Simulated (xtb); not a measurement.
xtb input (GFN-FF):

```bash
xtb mol.xyz --gfnff --opt tight --chrg 0 --uhf 2
```
mol.xyz:
```
2

Si    -0.00000000    -0.00000000    -1.13393692
Si     0.00000000     0.00000000     1.13393692
```

Output:

```
-----------------------------------------------------------
     |                   =====================                   |
     |                           x T B                           |
     |                   =====================                   |
     |                         S. Grimme                         |
     |          Mulliken Center for Theoretical Chemistry        |
     |                    University of Bonn                     |
      -----------------------------------------------------------

   xtb is free software: you can redistribute it and/or modify it under
   the terms of the GNU Lesser General Public License as published by
   the Free Software Foundation, either version 3 of the License, or
   (at your option) any later version.

   xtb is distributed in the hope that it will be useful,
   but WITHOUT ANY WARRANTY; without even the implied warranty of
   MERCHANTABILITY or FITNESS FOR A PARTICULAR PURPOSE.  See the
   GNU Lesser General Public License for more details.

   Cite this work as:
   * C. Bannwarth, E. Caldeweyher, S. Ehlert, A. Hansen, P. Pracht,
     J. Seibert, S. Spicher, S. Grimme, WIREs Comput. Mol. Sci., 2020, 11,
     e01493. DOI: 10.1002/wcms.1493

   for GFN2-xTB:
   * C. Bannwarth, S. Ehlert and S. Grimme., J. Chem. Theory Comput., 2019,
     15, 1652-1671. DOI: 10.1021/acs.jctc.8b01176
   for GFN1-xTB:
   * S. Grimme, C. Bannwarth, P. Shushkov, J. Chem. Theory Comput., 2017,
     13, 1989-2009. DOI: 10.1021/acs.jctc.7b00118
   for GFN0-xTB:
   * P. Pracht, E. Caldeweyher, S. Ehlert, S. Grimme, ChemRxiv, 2019, preprint.
     DOI: 10.26434/chemrxiv.8326202.v1
   for GFN-FF:
   * S. Spicher and S. Grimme, Angew. Chem. Int. Ed., 2020, 59, 15665-15673.
     DOI: 10.1002/anie.202004239

   for ALPB and GBSA implicit solvation:
   * S. Ehlert, M. Stahn, S. Spicher, S. Grimme, J. Chem. Theory Comput.,
     2021, 17, 4250-4261. DOI: 10.1021/acs.jctc.1c00471

   for ddCOSMO and CPCM-X implicit solvation:
   * M. Stahn, S. Ehlert, S. Grimme, J. Phys. Chem. A,
     2023, XX, XXXX-XXXX. DOI: 10.1021/acs.jpca.3c04382

   for DFT-D4:
   * E. Caldeweyher, C. Bannwarth and S. Grimme, J. Chem. Phys., 2017,
     147, 034112. DOI: 10.1063/1.4993215
   * E. Caldeweyher, S. Ehlert, A. Hansen, H. Neugebauer, S. Spicher,
     C. Bannwarth and S. Grimme, J. Chem. Phys., 2019, 150, 154122.
     DOI: 10.1063/1.5090222
   * E. Caldeweyher, J.-M. Mewes, S. Ehlert and S. Grimme, Phys. Chem. Chem. Phys.
     2020, 22, 8499-8512. DOI: 10.1039/D0CP00502A

   for sTDA-xTB:
   * S. Grimme and C. Bannwarth, J. Chem. Phys., 2016, 145, 054103.
     DOI: 10.1063/1.4959605

   in the mass-spec context:
   * V. Asgeirsson, C. Bauer and S. Grimme, Chem. Sci., 2017, 8, 4879.
[...]

........................................................................
.............................. CYCLE    5 ..............................
........................................................................
     iter. time                 ...        0 min,  0.000 sec
 * total energy  :    -0.1387881 Eh     change       -0.2512273E-06 Eh
   gradient norm :     0.0002828 Eh/α   predicted    -0.3413958E-06 (  35.89%)
   displ. norm   :     0.0006240 α      lambda       -0.1182774E-06
   maximum displ.:     0.0006240 α      in ANC's #1, #1, #1, ...

   *** GEOMETRY OPTIMIZATION CONVERGED AFTER 5 ITERATIONS ***

------------------------------------------------------------------------
 total energy gain   :        -0.0046461 Eh       -2.9155 kcal/mol
 total RMSD          :         0.1056145 a0        0.0559 Å
 total power (kW/mol):        -2.4396578 (step)********** (real)
------------------------------------------------------------------------

 ANCopt (total)                0 d,  0 h,  0 min,  0.000 sec
 optimizer setup                ...        0 min,  0.000 sec ( 11.405%)
 model hessian                  ...        0 min,  0.000 sec (  2.846%)
 ANC generation                 ...        0 min,  0.000 sec ( 14.250%)
 coordinate transformation      ...        0 min,  0.000 sec (  2.486%)
 single point calculation       ...        0 min,  0.000 sec ( 14.137%)
 optimization log               ...        0 min,  0.000 sec ( 11.724%)
 hessian update                 ...        0 min,  0.000 sec (  1.128%)
 rational function              ...        0 min,  0.000 sec ( 17.652%)

================
 final structure:
================
2
 xtb: 6.7.1 (edcfbbe)
Si           0.00000000000000        0.00000000000000       -1.07804811608769
Si           0.00000000000000        0.00000000000000        1.07804811608769
Note: The following floating-point exceptions are signalling: IEEE_DIVIDE_BY_ZERO IEEE_UNDERFLOW_FLAG IEEE_DENORMAL
normal termination of xtb

 Bond Distances (Angstroems)
 ---------------------------
Si1-Si2=2.1561       Si2-Si1=2.1561
 Si Si Rav=2.1561 sigma=0.0000  Rmin=2.1561  Rmax=2.1561     1

 selected bond angles (degree)
 --------------------

 selected dihedral angles (degree)
 ---------------------------------

           -------------------------------------------------
          |                Final Singlepoint                |
           -------------------------------------------------
         :::::::::::::::::::::::::::::::::::::::::::::::::::::
         ::                     SUMMARY                     ::
         :::::::::::::::::::::::::::::::::::::::::::::::::::::
         :: total energy              -0.138788097864 Eh    ::
         :: gradient norm              0.000282783276 Eh/a0 ::
         ::.................................................::
         :: bond energy               -0.147184482081 Eh    ::
         :: angle energy               0.000000000000 Eh    ::
         :: torsion energy             0.000000000000 Eh    ::
         :: repulsion energy           0.009217937309 Eh    ::
         :: electrostat energy         0.000000000000 Eh    ::
         :: dispersion energy         -0.000821553092 Eh    ::
         :: HB energy                  0.000000000000 Eh    ::
         :: XB energy                  0.000000000000 Eh    ::
         :: bonded atm energy          0.000000000000 Eh    ::
         :: external energy            0.000000000000 Eh    ::
         :: add. restraining           0.000000000000 Eh    ::
         :: total charge               0.000000000000 e     ::
         :::::::::::::::::::::::::::::::::::::::::::::::::::::

           -------------------------------------------------
          |                Property Printout                |
           -------------------------------------------------

molecular dipole:
                 x           y           z       tot (Debye)
 q only:        0.000       0.000       0.000       0.000
           -------------------------------------------------
          |                Geometry Summary                 |
           -------------------------------------------------

      molecular mass/u    :       56.1709974
   center of mass at/Å    :        0.0000000       0.0000000       0.0000000
  moments of inertia/u·Å² :        0.0000000E+00   0.6528126E+02   0.6528126E+02
rotational constants/cm⁻¹ :             Infinity   0.2582308E+00   0.2582308E+00

 * 1 selected distances

     #   Z          #   Z                                           value/Å
     0   0          0   0                                         0.0000000 (max)

 * 0 distinct bonds (by element types)

   Z      Z             #   av. dist./Å        max./Å        min./Å

optimized geometry written to: xtbopt.xyz

           -------------------------------------------------
          | TOTAL ENERGY               -0.138788097864 Eh   |
          | GRADIENT NORM               0.000282783276 Eh/α |
           -------------------------------------------------
########################################################################
[WARNING] Runtime exception occurred
-1- gfnff_setup: Could not read topology file.
########################################################################

------------------------------------------------------------------------
------------------------------------------------------------------------
 total:
 SCF:
 ANC optimizer:
```
